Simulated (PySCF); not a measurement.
# BH (SMILES [BH]): B3LYP/ccECP-cc-pVDZ (core potential)

Aim: the vertical singlet–triplet gap of BH at B3LYP/ccECP-cc-pVDZ (core potential), from 2 runs. The job is set up through a Python script.

Program for the calculation: PySCF 2.14.0.

12 further runs of the same task are left out: 12 set aside as unsound or not needed.

## Step 1: Starting point

BH has 2 atoms, charge 0, and is taken as a singlet. SMILES: `[BH]`. The bond length is the measured one.

Bond lengths: B1–H2 1.232 Å.

## Step 2: A single-point energy at B3LYP/ccECP-cc-pVDZ (core potential)

The input, input.py:

```python
from pyscf import gto, dft

mol = gto.Mole()
mol.atom = '''
B        0.000000       0.000000       0.000000
H        0.000000       0.000000       1.232400
'''
mol.verbose = 4
mol.basis = 'ccecp-cc-pvdz'
mol.max_memory = 1860
mol.ecp = 'ccecp'
mol.spin = 0
mol.charge = 0
mol.build()

mf = dft.RKS(mol, xc='b3lyp')
mf.conv_tol = 1e-10
mf.grids.level = 5
mf.kernel()
if not mf.converged:
    mf = mf.newton().run(mf.mo_coeff, mf.mo_occ)

e_tot = mf.e_tot
print('E(%s) = %.9f' % ('B3LYP', e_tot))
```

The run is started by

```console
OMP_NUM_THREADS=1 python input.py
```

Standard output:

```text
PySCF version 2.14.0

[INPUT] num. atoms = 2
[INPUT] num. electrons = 4
[INPUT] charge = 0
[INPUT] spin (= nelec alpha-beta = 2S) = 0
[INPUT] symmetry False subgroup None
[INPUT] Mole.unit = angstrom
[INPUT] Symbol           X                Y                Z      unit          X                Y                Z       unit  Magmom
[INPUT]  1 B      0.000000000000   0.000000000000   0.000000000000 AA    0.000000000000   0.000000000000   0.000000000000 Bohr   0.0
[INPUT]  2 H      0.000000000000   0.000000000000   1.232400000000 AA    0.000000000000   0.000000000000   2.328898475914 Bohr   0.0

nuclear repulsion = 1.28816263612463
number of shells = 8
number of NR pGTOs = 57
number of NR cGTOs = 18
basis = ccecp-cc-pvdz
ecp = ccecp

******** <class 'pyscf.dft.rks.RKS'> ********
method = RKS
initial guess = minao
damping factor = 0
level_shift factor = 0
DIIS = <class 'pyscf.scf.diis.CDIIS'>
diis_start_cycle = 1
diis_space = 8
diis_damp = 0
SCF conv_tol = 1e-10
SCF conv_tol_grad = None
SCF max_cycles = 50
direct_scf = True
direct_scf_tol = 1e-13
XC library pyscf.dft.libxc version 7.0.0
    S. Lehtola, C. Steigemann, M. J.T. Oliveira, and M. A.L. Marques.,  SoftwareX 7, 1–5 (2018)
XC functionals = b3lyp
    P. J. Stephens, F. J. Devlin, C. F. Chabalowski, and M. J. Frisch.,  J. Phys. Chem. 98, 11623 (1994)
radial grids:
    Treutler-Ahlrichs [JCP 102, 346 (1995); DOI:10.1063/1.469408] (M4) radial grids

becke partition: Becke, JCP 88, 2547 (1988); DOI:10.1063/1.454033
pruning grids: <function nwchem_prune>
grids dens level: 5
symmetrized grids: False
atomic radii adjust function: <function treutler_atomic_radii_adjust>
small_rho_cutoff = 0
Set gradient conv threshold to 1e-05
Initial guess from minao.
tot grids = 66704
init E= -3.0993168354769
  HOMO = -0.238334824954265  LUMO = -0.12074106017837  gap/eV = 3.19989
cycle= 1 E= -3.23924573719048  delta_E= -0.14  |g|= 0.0737  |ddm|= 1.98
  HOMO = -0.231257780377509  LUMO = -0.0872069798311568  gap/eV = 3.91982
cycle= 2 E= -3.24118051301615  delta_E= -0.00193  |g|= 0.0088  |ddm|= 0.36
  HOMO = -0.234441836448073  LUMO = -0.0871866401166958  gap/eV = 4.00702
cycle= 3 E= -3.24121407153953  delta_E= -3.36e-05  |g|= 0.00186  |ddm|= 0.037
  HOMO = -0.235118726089362  LUMO = -0.0876822817635952  gap/eV = 4.01195
cycle= 4 E= -3.24121580707  delta_E= -1.74e-06  |g|= 0.000458  |ddm|= 0.00809
  HOMO = -0.234862581696566  LUMO = -0.0874953158461689  gap/eV = 4.01007
cycle= 5 E= -3.2412159224141  delta_E= -1.15e-07  |g|= 1.78e-05  |ddm|= 0.00239
  HOMO = -0.234873888313029  LUMO = -0.0875086101323212  gap/eV = 4.01001
cycle= 6 E= -3.24121592263544  delta_E= -2.21e-10  |g|= 3.25e-06  |ddm|= 0.0001
  HOMO = -0.234872619117978  LUMO = -0.0875070048005298  gap/eV = 4.01002
cycle= 7 E= -3.24121592264109  delta_E= -5.65e-12  |g|= 1.01e-07  |ddm|= 1.8e-05
  HOMO = -0.234872615010056  LUMO = -0.0875069756507564  gap/eV = 4.01002
Extra cycle  E= -3.2412159226411  delta_E= -5.33e-15  |g|= 2.4e-08  |ddm|= 5.53e-07
converged SCF energy = -3.2412159226411
E(B3LYP) = -3.241215923
```

It took 1 s on 1 thread of Arm Neoverse V2, shared host; peak memory 0.16 GiB.

## Step 3: The triplet at the same level

The input, input.py:

```python
from pyscf import gto, dft

molecule = gto.M(
    atom='''
B      0.000000     0.000000     0.000000
H      0.000000     0.000000     1.232400
''',
    spin=2,
    basis='ccecp-cc-pvdz',
    ecp={'B': 'ccecp', 'H': 'ccecp'},
    verbose=3,
    max_memory=1860,
)

myscf = dft.UKS(molecule, xc='b3lyp')
myscf.grids.level = 5
myscf.conv_tol = 1e-10
myscf.kernel()
if not myscf.converged:
    myscf = myscf.newton().run(myscf.mo_coeff, myscf.mo_occ)

e_final = myscf.e_tot
print(f'total energy: {e_final:.8f} hartree')
```

The run is started by

```console
OMP_NUM_THREADS=1 python input.py
```

Standard output:

```text
WARN: HOMO -0.12074106017837 >= LUMO -0.238334824954265

converged SCF energy = -3.20320208327195  <S^2> = 2.0014065  2S+1 = 3.0009375
total energy: -3.20320208 hartree
```

It took 1.8 s on 1 thread of Arm Neoverse V2, shared host; peak memory 0.17 GiB.

## Step 4: Summary of results

Level: B3LYP/ccECP-cc-pVDZ (core potential).

```
                                        quantity        value
                           singlet: total energy  -3.24122 Eh
                          singlet: dipole moment       1.71 D
                            singlet: HOMO energy     -6.39 eV
                            singlet: LUMO energy     -2.38 eV
                          singlet: HOMO–LUMO gap      4.01 eV
                           triplet: total energy  -3.20320 Eh
                          triplet: dipole moment       0.26 D
     triplet: HOMO energy (highest over α and β)     -5.22 eV
      triplet: LUMO energy (lowest over α and β)     -2.98 eV
                                   triplet: ⟨S²⟩        2.001
vertical energy of the triplet above the singlet     1.034 eV
```

In words: At this shape the triplet lies 1.03 eV (24 kcal/mol) above the singlet.
